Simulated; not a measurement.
We consider rock-salt ScN, described by HSE06 (plane waves, PAW).

Settings: plane-wave cutoff 460 eV, 10×10×10 k mesh, Fermi–Dirac smearing 0.01 eV, scalar-relativistic PAW data made under PBE.

Results at a series of volumes:

```csv
V (Å³/atom),E − E_lowest (meV/atom),P (GPa)
10.744,20.27,12.22
11.027,4.60,5.67
11.246,0.00,1.14
11.592,4.55,-5.19
11.875,17.73,-9.67
```

**Question.** Estimate the bulk modulus and its pressure derivative from these points.

**Answer.** V0 = 11.305 Å³/atom, B0 = 217 GPa, B′ = 4.1 (fit to the energies at full precision).

Measured, for comparison: equilibrium volume per atom 11.40 Å³/atom (room temperature, no zero-point or thermal correction; as tabulated in Ekuma et al. (2012), arXiv:1206.4277). Computed less measured: equilibrium volume per atom -0.9 %. A static lattice is as a rule a little smaller and stiffer than an uncorrected measurement, which can account for part of this in the equilibrium volume per atom.

It cost about 13 core-minutes (a rough figure) of CPU time.
